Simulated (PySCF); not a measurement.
# PF3 (SMILES FP(F)F) at M06-2X/STO-6G

Aim: the energy change on altering one bond length of PF3 at M06-2X/STO-6G, from 2 runs. Input form: a Python script.

The calculation is run with PySCF 2.14.0.

10 further runs of the same task are left out: 3 that didn't finish, 7 set aside as unsound or not needed.

## 1. The system as given

The species is PF3 (4 atoms), meant as a singlet with charge 0. As SMILES, `FP(F)F`. Geometry: relaxed at GFN2-xTB.

Bond lengths: P1–F2 1.597 Å, P1–F3 1.598 Å, P1–F4 1.598 Å. Angles: F2–P1–F3 94.0°, F2–P1–F4 93.9°, F3–P1–F4 94.0°.

## 2. The energy at M06-2X/STO-6G

Contents of job.py:

```python
from pyscf import gto, dft

molecule = gto.M(
    atom=[
    ('P', (-0.004630, 0.005090, 0.642290)),
    ('F', (1.349610, -0.029560, -0.203150)),
    ('F', (-0.648490, 1.180250, -0.228190)),
    ('F', (-0.696500, -1.155780, -0.210950)),
],
    max_memory=1860,
    basis='sto-6g',
    verbose=4,
)

myscf = dft.RKS(molecule)
myscf.xc = 'm06-2x'
myscf.grids.level = 5
myscf.conv_tol = 1e-10
myscf.kernel()
if not myscf.converged:
    myscf = myscf.newton().run(myscf.mo_coeff, myscf.mo_occ)

e_tot = myscf.e_tot
print('E = %.10f Eh' % e_tot)
```

Launch:

```console
$ OMP_NUM_THREADS=1 python job.py
```

Output:

```text
PySCF version 2.14.0

[INPUT] num. atoms = 4
[INPUT] num. electrons = 42
[INPUT] charge = 0
[INPUT] spin (= nelec alpha-beta = 2S) = 0
[INPUT] symmetry False subgroup None
[INPUT] Mole.unit = angstrom
[INPUT] Symbol           X                Y                Z      unit          X                Y                Z       unit  Magmom
[INPUT]  1 P     -0.004630000000   0.005090000000   0.642290000000 AA   -0.008749431957   0.009618705974   1.213752192547 Bohr   0.0
[INPUT]  2 F      1.349610000000  -0.029560000000  -0.203150000000 AA    2.550393274974  -0.055860304242  -0.383897862205 Bohr   0.0
[INPUT]  3 F     -0.648490000000   1.180250000000  -0.228190000000 AA   -1.225468494519   2.230349258518  -0.431216604365 Bohr   0.0
[INPUT]  4 F     -0.696500000000  -1.155780000000  -0.210950000000 AA   -1.316194245760  -2.184107660250  -0.398637725977 Bohr   0.0

nuclear repulsion = 189.190298308544
number of shells = 14
number of NR pGTOs = 144
number of NR cGTOs = 24
basis = sto-6g
ecp = {}

******** <class 'pyscf.dft.rks.RKS'> ********
method = RKS
initial guess = minao
damping factor = 0
level_shift factor = 0
DIIS = <class 'pyscf.scf.diis.CDIIS'>
diis_start_cycle = 1
diis_space = 8
diis_damp = 0
SCF conv_tol = 1e-10
SCF conv_tol_grad = None
SCF max_cycles = 50
direct_scf = True
direct_scf_tol = 1e-13
XC library pyscf.dft.libxc version 7.0.0
    S. Lehtola, C. Steigemann, M. J.T. Oliveira, and M. A.L. Marques.,  SoftwareX 7, 1–5 (2018)
XC functionals = m06-2x
    Y. Zhao and D. G. Truhlar.,  Theor. Chem. Acc. 120, 215 (2008)
    Y. Zhao and D. G. Truhlar.,  Theor. Chem. Acc. 120, 215 (2008)
radial grids:
    Treutler-Ahlrichs [JCP 102, 346 (1995); DOI:10.1063/1.469408] (M4) radial grids

becke partition: Becke, JCP 88, 2547 (1988); DOI:10.1063/1.454033
pruning grids: <function nwchem_prune>
grids dens level: 5
symmetrized grids: False
atomic radii adjust function: <function treutler_atomic_radii_adjust>
small_rho_cutoff = 0
Set gradient conv threshold to 1e-05
Initial guess from minao.
tot grids = 175224
init E= -638.285696212691
  HOMO = -0.342161120651415  LUMO = 0.0860676513462371  gap/eV = 11.65270
cycle= 1 E= -637.809108739948  delta_E= 0.477  |g|= 0.617  |ddm|= 2.63
  HOMO = -0.182415971326668  LUMO = 0.217418873118821  gap/eV = 10.88006
cycle= 2 E= -637.920901282689  delta_E= -0.112  |g|= 0.423  |ddm|= 1.68
  HOMO = -0.221879626284649  LUMO = 0.25919583321001  gap/eV = 13.09073
cycle= 3 E= -637.987123898037  delta_E= -0.0662  |g|= 0.0121  |ddm|= 0.62
  HOMO = -0.222982030187635  LUMO = 0.263593761516548  gap/eV = 13.24040
cycle= 4 E= -637.987273615018  delta_E= -0.00015  |g|= 0.00179  |ddm|= 0.0471
  HOMO = -0.222818761983683  LUMO = 0.263044211252362  gap/eV = 13.22100
cycle= 5 E= -637.987277106753  delta_E= -3.49e-06  |g|= 0.000394  |ddm|= 0.00749
  HOMO = -0.222829680828362  LUMO = 0.263086143238705  gap/eV = 13.22244
cycle= 6 E= -637.987277185775  delta_E= -7.9e-08  |g|= 0.000193  |ddm|= 0.00117
  HOMO = -0.222833943662058  LUMO = 0.263078963054294  gap/eV = 13.22236
cycle= 7 E= -637.987277203391  delta_E= -1.76e-08  |g|= 1.48e-05  |ddm|= 0.000391
  HOMO = -0.222834067330529  LUMO = 0.263079545856288  gap/eV = 13.22238
cycle= 8 E= -637.987277203609  delta_E= -2.19e-10  |g|= 1.93e-06  |ddm|= 6.23e-05
  HOMO = -0.222834328817886  LUMO = 0.263079724451407  gap/eV = 13.22239
cycle= 9 E= -637.987277203612  delta_E= -3.18e-12  |g|= 2.29e-07  |ddm|= 7.3e-06
  HOMO = -0.222834342892274  LUMO = 0.263079657436559  gap/eV = 13.22239
Extra cycle  E= -637.987277203613  delta_E= -2.27e-13  |g|= 7.47e-08  |ddm|= 6.87e-07
converged SCF energy = -637.987277203613
E = -637.9872772036 Eh
```

It took 6 s on 1 thread of Arm Neoverse V1, shared host; peak memory 0.22 GiB.

## 3. The distorted shape, same level

Contents of job.py:

```python
from pyscf import gto, dft

mol = gto.M(
    atom='''
P      0.252764     0.448406     1.536260
F      2.811907     0.382927    -0.061390
F     -0.963955     2.669136    -0.108708
F     -1.316194    -2.184108    -0.398638
''',
    basis='sto-6g',
    charge=0,
    spin=0,
    max_memory=1860,
    verbose=4,
    unit='bohr',
)

ks = dft.RKS(mol)
ks.xc = 'm06-2x'
ks.conv_tol = 1e-10
ks.grids.level = 5
ks.kernel()
if not ks.converged:
    ks = ks.newton().run(ks.mo_coeff, ks.mo_occ)

energy = ks.e_tot
print('E = %.10f Eh' % energy)
```

Launch:

```console
$ OMP_NUM_THREADS=1 python job.py
```

Output:

```text
PySCF version 2.14.0

[INPUT] num. atoms = 4
[INPUT] num. electrons = 42
[INPUT] charge = 0
[INPUT] spin (= nelec alpha-beta = 2S) = 0
[INPUT] symmetry False subgroup None
[INPUT] Mole.unit = bohr
[INPUT] Symbol           X                Y                Z      unit          X                Y                Z       unit  Magmom
[INPUT]  1 P      0.133756948541   0.237286236440   0.812953782048 AA    0.252764000000   0.448406000000   1.536260000000 Bohr   0.0
[INPUT]  2 F      1.487997103626   0.202636241846  -0.032486188978 AA    2.811907000000   0.382927000000  -0.061390000000 Bohr   0.0
[INPUT]  3 F     -0.510103018352   1.412445944046  -0.057525796245 AA   -0.963955000000   2.669136000000  -0.108708000000 Bohr   0.0
[INPUT]  4 F     -0.696499869950  -1.155780179788  -0.210950145007 AA   -1.316194000000  -2.184108000000  -0.398638000000 Bohr   0.0

nuclear repulsion = 178.282583584349
number of shells = 14
number of NR pGTOs = 144
number of NR cGTOs = 24
basis = sto-6g
ecp = {}

******** <class 'pyscf.dft.rks.RKS'> ********
method = RKS
initial guess = minao
damping factor = 0
level_shift factor = 0
DIIS = <class 'pyscf.scf.diis.CDIIS'>
diis_start_cycle = 1
diis_space = 8
diis_damp = 0
SCF conv_tol = 1e-10
SCF conv_tol_grad = None
SCF max_cycles = 50
direct_scf = True
direct_scf_tol = 1e-13
XC library pyscf.dft.libxc version 7.0.0
    S. Lehtola, C. Steigemann, M. J.T. Oliveira, and M. A.L. Marques.,  SoftwareX 7, 1–5 (2018)
XC functionals = m06-2x
    Y. Zhao and D. G. Truhlar.,  Theor. Chem. Acc. 120, 215 (2008)
    Y. Zhao and D. G. Truhlar.,  Theor. Chem. Acc. 120, 215 (2008)
radial grids:
    Treutler-Ahlrichs [JCP 102, 346 (1995); DOI:10.1063/1.469408] (M4) radial grids

becke partition: Becke, JCP 88, 2547 (1988); DOI:10.1063/1.454033
pruning grids: <function nwchem_prune>
grids dens level: 5
symmetrized grids: False
atomic radii adjust function: <function treutler_atomic_radii_adjust>
small_rho_cutoff = 0
Set gradient conv threshold to 1e-05
[... 1 set-up line as earlier in the session ...]
tot grids = 175224
init E= -637.936077286026
  HOMO = -0.366202868702704  LUMO = -0.0254560253659689  gap/eV = 9.27219
cycle= 1 E= -637.704367709094  delta_E= 0.232  |g|= 0.674  |ddm|= 2.54
  HOMO = -0.0203409114323513  LUMO = 0.16693735877545  gap/eV = 5.09610
cycle= 2 E= -637.668130959657  delta_E= 0.0362  |g|= 0.852  |ddm|= 2.39
  HOMO = -0.219326893335485  LUMO = 0.139386411548831  gap/eV = 9.76109
cycle= 3 E= -637.946377308756  delta_E= -0.278  |g|= 0.136  |ddm|= 1.34
  HOMO = -0.210231602559012  LUMO = 0.171232069609739  gap/eV = 10.38016
cycle= 4 E= -637.954206055794  delta_E= -0.00783  |g|= 0.0406  |ddm|= 0.299
  HOMO = -0.22302191086176  LUMO = 0.170498187921571  gap/eV = 10.70823
cycle= 5 E= -637.955097323825  delta_E= -0.000891  |g|= 0.00322  |ddm|= 0.0826
  HOMO = -0.222990913632652  LUMO = 0.17028077186045  gap/eV = 10.70147
cycle= 6 E= -637.955110078469  delta_E= -1.28e-05  |g|= 0.000353  |ddm|= 0.0152
  HOMO = -0.222981059875784  LUMO = 0.170225209264557  gap/eV = 10.69969
cycle= 7 E= -637.955110222797  delta_E= -1.44e-07  |g|= 8.53e-05  |ddm|= 0.00135
  HOMO = -0.223001302429909  LUMO = 0.17023248930713  gap/eV = 10.70044
cycle= 8 E= -637.95511023523  delta_E= -1.24e-08  |g|= 3.95e-05  |ddm|= 0.000465
  HOMO = -0.22300379986041  LUMO = 0.170233157166565  gap/eV = 10.70052
cycle= 9 E= -637.955110236425  delta_E= -1.19e-09  |g|= 1.23e-05  |ddm|= 0.000116
  HOMO = -0.223003882368451  LUMO = 0.170232599149987  gap/eV = 10.70051
cycle= 10 E= -637.95511023662  delta_E= -1.95e-10  |g|= 1.11e-06  |ddm|= 6.27e-05
  HOMO = -0.223004121253298  LUMO = 0.170232734716504  gap/eV = 10.70052
cycle= 11 E= -637.955110236621  delta_E= -1.14e-12  |g|= 1.67e-07  |ddm|= 5.14e-06
  HOMO = -0.223004101213462  LUMO = 0.170232723748948  gap/eV = 10.70052
Extra cycle  E= -637.95511023662  delta_E= 6.82e-13  |g|= 6.39e-08  |ddm|= 5.18e-07
converged SCF energy = -637.95511023662
E = -637.9551102366 Eh
```

Run time: 13 s. Hardware: 1 thread of Arm Neoverse V1, shared host; peak memory 0.22 GiB.

## 4. Results

At M06-2X/STO-6G:

```
                                                         quantity          value
                                        first shape: total energy  -637.98728 Eh
                                       first shape: dipole moment         1.25 D
                                         first shape: HOMO energy       -6.06 eV
                                         first shape: LUMO energy        7.16 eV
                                       first shape: HOMO–LUMO gap       13.22 eV
                                    distorted shape: total energy  -637.95511 Eh
                                   distorted shape: dipole moment         1.52 D
                                     distorted shape: HOMO energy       -6.07 eV
                                     distorted shape: LUMO energy        4.63 eV
                                   distorted shape: HOMO–LUMO gap       10.70 eV
energy change with the P1–F4 bond stretched from 1.598 to 1.918 Å       0.875 eV
```

**Reading.** With the P1–F4 bond stretched from 1.598 to 1.918 Å the energy rises by 0.88 eV (20.2 kcal/mol). The first shape isn't relaxed at this level, so the change isn't measured from a minimum. The minimal basis adds a large error of its own.
